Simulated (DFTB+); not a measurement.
DFTB+ input (SCC-DFTB): The folder sk holds the Slater-Koster set scc that CP2K ships.

```
Geometry = xyzFormat {
12

C      0.00645702     0.00137118     1.45419528
C      0.00055087     0.00011698     0.12406297
H      0.00482541     0.92504598     2.01974462
H      0.01311859    -0.92123548     2.02144868
C     -0.00871144     1.26990929    -0.67778781
H     -0.00983323     2.15257845    -0.03893565
H      0.86531059     1.32034450    -1.33448046
H     -0.88895351     1.31247184    -1.32668362
C      0.00270273    -1.27118527    -0.67544245
H      0.00950511    -2.15264813    -0.03496206
H     -0.87711609    -1.32285146    -1.32425130
H      0.87714802    -1.31497880    -1.33204813
}
Hamiltonian = DFTB {
  SCC = Yes
  SCCTolerance = 1e-8
  MaxSCCIterations = 300
  Charge = 0
  SlaterKosterFiles = Type2FileNames {
    Prefix = "sk/"
    Separator = ""
    Suffix = ".spl"
    LowerCaseTypeName = Yes
  }
  MaxAngularMomentum {
    C = "p"
    H = "s"
  }
  Filling = Fermi { Temperature [K] = 0 }
}
ParserOptions { ParserVersion = 14 }
```

Output:

```
|===============================================================================
|
|  DFTB+ development version
|
|  Copyright (C) 2006 - 2025  DFTB+ developers group
|
|===============================================================================
|
|  When publishing results obtained with DFTB+, please cite the following
|  reference:
|
|    Recent Developments in DFTB+, a Software Package for Efficient Atomistic
|    Quantum Mechanical Simulations, J. Phys. Chem. A 129, 5373−5390 (2025).
|    [https://doi.org/10.1021/acs.jpca.5c01146]
|
|  You should also cite additional publications crediting the parametrization
|  data you use. Please consult the documentation of the SK-files for the
|  references.
|
|===============================================================================

Reading input file 'dftb_in.hsd'
Parser version: 14

--------------------------------------------------------------------------------
Reading SK-files:
./sk/cc.spl
./sk/ch.spl
./sk/hh.spl
Done.

Processed input in HSD format written to 'dftb_pin.hsd'

Starting initialization...
--------------------------------------------------------------------------------
Mode:                        Static calculation
Self consistent charges:     Yes
SCC-tolerance:                 0.100000E-07
Max. scc iterations:                    300
Shell resolved Hubbard:      No
Spin polarisation:           No
Nr. of up electrons:            12.000000
Nr. of down electrons:          12.000000
Periodic boundaries:         No
Electronic solver:           Relatively robust
Mixer:                       Broyden mixer
Mixing parameter:                  0.200000
Nr. of chrg. vec. in memory:            300
Max. SCC-cycles:                        300
Electronic temperature:              0.100000E-07 H      0.272114E-06 eV
Initial charges:             Set automatically (system chrg:   0.000E+00)
Included shells:             C:  s, p
                             H:  s
Extra options:
                             Mulliken analysis

--------------------------------------------------------------------------------

***  Geometry step: 0

 iSCC Total electronic   Diff electronic      SCC error
    1   -0.10049944E+02    0.00000000E+00    0.35081920E+00
    2   -0.10051771E+02   -0.10049944E+02    0.24495904E+00
    3   -0.10053304E+02   -0.18268511E-02    0.26862036E-01
    4   -0.10053342E+02   -0.15330787E-02    0.58035338E-02
    5   -0.10053343E+02   -0.38457876E-04    0.13616801E-02
    6   -0.10053343E+02   -0.96318408E-06    0.11186023E-03
    7   -0.10053343E+02   -0.16710905E-06    0.17687453E-04
    8   -0.10053343E+02   -0.24176021E-08    0.40017972E-05
    9   -0.10053343E+02   -0.41927350E-10    0.10239919E-07
>> Charges saved for restart in charges.bin
   10   -0.10053343E+02   -0.52615690E-11    0.20570212E-11

Total Energy:                       -9.8708581657 H         -268.5997 eV
Extrapolated to 0K:                 -9.8708581657 H         -268.5997 eV
Total Mermin free energy:           -9.8708581657 H         -268.5997 eV
Force related energy:               -9.8708581657 H         -268.5997 eV

 Fermi distribution function

Calculation with static geometry

********************************************************************************
 iSCC Total electronic   Diff electronic      SCC error
   10   -0.10053343E+02   -0.52615690E-11    0.20570212E-11
********************************************************************************

 Total charge:    -0.00000000

 Atomic gross charges (e)
 Atom           Charge
    1      -0.23899991
    2       0.05649333
    3       0.07893780
    4       0.07893780
    5      -0.17786192
    6       0.06325597
    7       0.06346072
    8       0.06346072
    9      -0.17786192
   10       0.06325597
   11       0.06346072
   12       0.06346072

Nr. of electrons (up):     24.00000000
Atom populations (up)
 Atom       Population
    1       4.23899991
    2       3.94350667
    3       0.92106220
    4       0.92106220
    5       4.17786192
    6       0.93674403
    7       0.93653928
    8       0.93653928
    9       4.17786192
   10       0.93674403
   11       0.93653928
   12       0.93653928

l-shell populations (up)
 Atom Sh.   l       Population
    1   1   0       1.25653994
    1   2   1       2.98245998
    2   1   0       1.18170767
    2   2   1       2.76179900
    3   1   0       0.92106220
    4   1   0       0.92106220
    5   1   0       1.25159733
    5   2   1       2.92626459
    6   1   0       0.93674403
    7   1   0       0.93653928
    8   1   0       0.93653928
    9   1   0       1.25159733
    9   2   1       2.92626459
   10   1   0       0.93674403
   11   1   0       0.93653928
   12   1   0       0.93653928

Orbital populations (up)
 Atom Sh.   l   m       Population  Label
    1   1   0   0       1.25653994  s
    1   2   1  -1       0.95293845  p_y
    1   2   1   0       0.94278749  p_z
    1   2   1   1       1.08673404  p_x
    2   1   0   0       1.18170767  s
    2   2   1  -1       0.89423545  p_y
    2   2   1   0       0.91272048  p_z
    2   2   1   1       0.95484308  p_x
    3   1   0   0       0.92106220  s
    4   1   0   0       0.92106220  s
    5   1   0   0       1.25159733  s
    5   2   1  -1       0.96600470  p_y
    5   2   1   0       0.97919051  p_z
    5   2   1   1       0.98106937  p_x
    6   1   0   0       0.93674403  s
    7   1   0   0       0.93653928  s
    8   1   0   0       0.93653928  s
    9   1   0   0       1.25159733  s
    9   2   1  -1       0.96597098  p_y
    9   2   1   0       0.97922353  p_z
    9   2   1   1       0.98107008  p_x
   10   1   0   0       0.93674403  s
   11   1   0   0       0.93653928  s
   12   1   0   0       0.93653928  s

Fermi level:                        -0.1283521230 H           -3.4926 eV
Band energy:                        -9.6229887268 H         -261.8548 eV
TS:                                  0.0000000000 H            0.0000 eV
Band free energy (E-TS):            -9.6229887268 H         -261.8548 eV
Extrapolated E(0K):                 -9.6229887268 H         -261.8548 eV
Input / Output electrons (q):     24.0000000000     24.0000000000

Energy H0:                         -10.0575315844 H         -273.6794 eV
Energy SCC:                          0.0041881751 H            0.1140 eV
Total Electronic energy:           -10.0533434093 H         -273.5654 eV
Repulsive energy:                    0.1824852436 H            4.9657 eV
Total energy:                       -9.8708581657 H         -268.5997 eV
Extrapolated to 0:                  -9.8708581657 H         -268.5997 eV
Total Mermin free energy:           -9.8708581657 H         -268.5997 eV
Force related energy:               -9.8708581657 H         -268.5997 eV

Non-constrained calculation

SCC converged

Dipole moment:   -0.00103189   -0.00021913   -0.23239342 au
Dipole moment:   -0.00262280   -0.00055697   -0.59068522 Debye
```
